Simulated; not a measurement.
**SiNH₅ (singlet): one geometry, many settings at distance N1–H4 along a hydrogen transfer = 1.121 Å**

Aim: run SiNH₅ (singlet) at one geometry under a spread of methods and options, and see what each costs and gives.

Program: an electronic-structure code, Gaussian basis. Level of theory: the settings change from run to run. These are calculated values, not measurements.

3 further runs of the same task are left out: 2 that didn't finish, 1 set aside as unsound or not needed.

## (1) The geometry

The geometry derives from fragments relaxed apart (PBE0/def2-TZVP) and kept rigid, so it is no stationary point. A hydrogen atom is moved between rigid fragments.

7 atoms, charge 0, spin multiplicity 1.

Atoms are counted from 1 here; the program's logs count them from 0.

Bond lengths: N1–H2 1.012 Å, N1–H3 1.012 Å, N1–H4 1.121 Å, H4–Si5 1.712 Å, Si5–H6 1.526 Å, Si5–H7 1.526 Å. Angles: H2–N1–H3 107.1°, H2–N1–H4 107.1°, H3–N1–H4 107.1°, N1–H4–Si5 180.0°, H4–Si5–H6 113.7°, H4–Si5–H7 113.7°, H6–Si5–H7 91.2°.

## (2) MP2 on RHF/cc-pVDZ

in.yaml

```yaml
crystal:
  periodic: [false, false, false]
  atoms:
    - {symbol: N, position_ang: [-1.846773, 0.025300, -0.018825]}
    - {symbol: H, position_ang: [-2.144053, 0.993134, -0.018825]}
    - {symbol: H, position_ang: [-2.144052, -0.376999, 0.861435]}
    - {symbol: H, position_ang: [-0.725773, 0.025300, -0.018825]}
    - {symbol: Si, position_ang: [0.986227, 0.025300, -0.018825]}
    - {symbol: H, position_ang: [1.598408, -0.848984, 1.071187]}
    - {symbol: H, position_ang: [1.598407, -0.848984, -1.108837]}
basis:
  gaussian: {orbitals: cc-pVDZ}
magnetization: {spin_polarized: false}
correlation: {method: mp2, electrons: outside_noble_gas}
accuracy: high
output: {forces: true}
```

Command:

```console
$ dft run in.yaml --threads 1 --pin off --events-out ev --progress --plain --max-ram 2393MiB
```

The log of the run (excerpt; [...] marks lines left out):

```text
Functional definition: HF
  name "HF"
  cite "Fock, Z. Phys. 61, 126 (1930) doi:10.1007/BF01340294"
  parent pbe
[...]
1287 factors; integrals over basis functions are off by at most 3.8e-9 eV
[...]
mean field -9419.63115250 eV, -346.1650599991 hartree, gradient 7.5e-8 eV, S^2 0.000000; 0 other end points of the search recorded, 0 dependent functions left out; unrestricted orbitals would lower it
[...]
6 core orbitals not correlated: weight in the atoms' cores, before any rotation towards them, 1.000 or more for the frozen orbitals, at most 0.000 for the correlated occupied ones
reference -9419.63115250 eV, -346.1650599991 hartree; 7, 7 occupied and 44, 44 virtual orbitals, 1287 factors
second order -7.93156555 eV of doubles, -0.00000000 eV of singles
[...]
Total energy: -9427.56271805 eV, -346.4565396569 hartree
Atom 0 at    -1.846773     0.025300    -0.018825 Å, force     1.209836    -1.339872    -0.916856 eV/Å
Atom 1 at    -2.144053     0.993134    -0.018825 Å, force     0.397393     0.635930     0.157715 eV/Å
Atom 2 at    -2.144052    -0.376999     0.861435 Å, force     0.006881    -0.143293     0.567641 eV/Å
Atom 3 at    -0.725773     0.025300    -0.018825 Å, force    -3.767751     0.733521     0.219116 eV/Å
Atom 4 at     0.986227     0.025300    -0.018825 Å, force     2.741877     0.280078    -0.080992 eV/Å
Atom 5 at     1.598408    -0.848984     1.071187 Å, force    -0.304038    -0.081462     0.112198 eV/Å
Atom 6 at     1.598407    -0.848984    -1.108837 Å, force    -0.284199    -0.084903    -0.058823 eV/Å
Dipole moment:    -0.041077     0.137850     0.260187 e Å
```

It took 2.1 s on 1 thread of Arm Neoverse V2, shared host.

## (3) CCSD(T) on RHF/def2-mTZVP

in.yaml, as its differences from that of step 2:

```diff
@@ -11,6 +11,5 @@
 basis:
-  gaussian: {orbitals: cc-pVDZ}
+  gaussian: {orbitals: def2-mTZVP}
 magnetization: {spin_polarized: false}
-correlation: {method: mp2, electrons: outside_noble_gas}
+correlation: {method: ccsd_t, electrons: outside_noble_gas}
 accuracy: high
-output: {forces: true}
```

The command is unchanged.

The log of the run (excerpt; [...] marks lines left out):

```text
Functional definition: HF
  name "HF"
  cite "Fock, Z. Phys. 61, 126 (1930) doi:10.1007/BF01340294"
  parent pbe
[...]
1066 factors; integrals over basis functions are off by at most 4.0e-9 eV
[...]
mean field -9419.85539082 eV, -346.1733006054 hartree, gradient 2.1e-8 eV, S^2 0.000000; 0 other end points of the search recorded, 0 dependent functions left out; unrestricted orbitals would lower it
6 core orbitals not correlated: weight in the atoms' cores, before any rotation towards them, 1.000 or more for the frozen orbitals, at most 0.000 for the correlated occupied ones
reference -9419.85539082 eV, -346.1733006054 hartree; 7, 7 occupied and 43, 43 virtual orbitals, 1066 factors
second order -7.20796138 eV of doubles, -0.00000000 eV of singles
cycle   1  -7.75907602 eV  change   -5.5e-1 eV  update   8.0e-2
[...]
cycle  26  -8.17091372 eV  change   3.3e-11 eV  update   1.6e-9
perturbative correction -0.23879402 eV, -0.0087755183 hartree
Total energy: -9428.26509856 eV, -346.4823516643 hartree
```

It took 2.1 s on 1 thread of Arm Neoverse V2, shared host.

From the report: correlation -8.4097 eV; T1 0.015; largest double amplitude 0.10.

## (4) CISD/def2-SVPD

in.yaml, as its differences from that of step 3:

```diff
@@ -11,5 +11,4 @@
 basis:
-  gaussian: {orbitals: def2-mTZVP}
-magnetization: {spin_polarized: false}
-correlation: {method: ccsd_t, electrons: outside_noble_gas}
-accuracy: high
+  gaussian: {orbitals: def2-SVPD}
+correlation: {active_space: {ras: {orbitals: [7, 0, 71], electrons: 14, max_holes: 2, max_particles: 2}, fixed_orbitals: true}}
+scf: {lower_state_search: light}
```

Launched as before.

The log of the run:

```text
Functional definition: HF
  name "HF"
  cite "Fock, Z. Phys. 61, 126 (1930) doi:10.1007/BF01340294"
  parent pbe
  exchange = exact_x
  correlation = 0
819 factors; integrals over basis functions are off by at most 1.2e-3 eV
mean field evaluation 1: about -9413.5620 eV, gradient 3.0e1 eV
mean field evaluation 2: about -9413.5625 eV, gradient 3.0e1 eV
mean field evaluation 4: about -9415.9892 eV, gradient 2.6e0 eV
mean field evaluation 8: about -9416.0634 eV, gradient 1.8e-1 eV
mean field -9416.06439600 eV, -346.0339841152 hartree, gradient 1.2e-6 eV, S^2 0.000000; 0 other end points of the search recorded, 0 dependent functions left out
reference -9416.06439600 eV, -346.0339841152 hartree; 13, 13 occupied and 71, 71 virtual orbitals, 819 factors
state -9424.58037666 eV, -346.3469406323 hartree
Total energy: -9424.58037666 eV, -346.3469406323 hartree
```

Wall time 11 s (1 thread of Arm Neoverse V2, shared host); peak memory 0.45 GiB.

From the report: 352,374 determinants.

## (5) BCCD(T) on RHF/cc-pVDZ

in.yaml, as its differences from that of step 4:

```diff
@@ -11,4 +11,5 @@
 basis:
-  gaussian: {orbitals: def2-SVPD}
-correlation: {active_space: {ras: {orbitals: [7, 0, 71], electrons: 14, max_holes: 2, max_particles: 2}, fixed_orbitals: true}}
-scf: {lower_state_search: light}
+  gaussian: {orbitals: cc-pVDZ}
+magnetization: {spin_polarized: false}
+correlation: {method: bccd_t, electrons: all}
+output: {forces: true}
```

Launched as before.

The log of the run (excerpt; [...] marks lines left out):

```text
Functional definition: HF
  name "HF"
  cite "Fock, Z. Phys. 61, 126 (1930) doi:10.1007/BF01340294"
  parent pbe
[...]
534 factors; integrals over basis functions are off by at most 1.3e-3 eV
[...]
mean field -9419.63110924 eV, -346.1650584092 hartree, gradient 3.0e-6 eV, S^2 0.000000; 0 other end points of the search recorded, 0 dependent functions left out; unrestricted orbitals would lower it
reference -9419.63110924 eV, -346.1650584092 hartree; 13, 13 occupied and 44, 44 virtual orbitals, 534 factors
second order -8.18814803 eV of doubles, -0.00000000 eV of singles
cycle   1  -8.90916711 eV  change   -7.2e-1 eV  update   7.8e-2
[...]
cycle  15  -9.27210366 eV  change    3.5e-7 eV  update   1.9e-6
perturbative correction -0.26243389 eV, -0.0096442674 hartree
[...]
Total energy: -9429.16564678 eV, -346.5154462013 hartree
Atom 0 at    -1.846773     0.025300    -0.018825 Å, force     1.034636    -1.344774    -1.012787 eV/Å
Atom 1 at    -2.144053     0.993134    -0.018825 Å, force     0.363375     0.697744     0.179130 eV/Å
Atom 2 at    -2.144052    -0.376999     0.861435 Å, force    -0.000778    -0.150492     0.637554 eV/Å
Atom 3 at    -0.725773     0.025300    -0.018825 Å, force    -3.530945     0.645078     0.208585 eV/Å
Atom 4 at     0.986227     0.025300    -0.018825 Å, force     2.661615     0.444481    -0.062162 eV/Å
Atom 5 at     1.598408    -0.848984     1.071187 Å, force    -0.270017    -0.143303     0.173856 eV/Å
Atom 6 at     1.598407    -0.848984    -1.108837 Å, force    -0.257887    -0.148734    -0.124176 eV/Å
Dipole moment:    -0.066331     0.143692     0.254484 e Å
```

Run time: 12 s. Hardware: 1 thread of Arm Neoverse V2, shared host.

From the report: correlation -9.5345 eV; largest double amplitude 0.10.

## (6) All runs side by side

```csv
level,correlated,functions,energy (eV),time
MP2 on RHF/cc-pVDZ,outside noble gas,57,-9427.5627,2.1 s
CCSD(T) on RHF/def2-mTZVP,outside noble gas,56,-9428.2651,2.1 s
CISD/def2-SVPD,outside noble gas,84,-9424.5804,11 s
BCCD(T) on RHF/cc-pVDZ,all,57,-9429.1656,12 s
```

## (7) What came out

| quantity | value |
| --- | --- |
| runs | 4 |
| quickest | MP2 on RHF/cc-pVDZ, 2.1 s |
| slowest | BCCD(T) on RHF/cc-pVDZ, 12 s |

**Reading.** Total energies in different bases, with other cores or another treatment of relativity can't be set against each other. BCCD(T) on RHF/cc-pVDZ took 6 times as long as MP2 on RHF/cc-pVDZ; the jobs differ in more than the method.
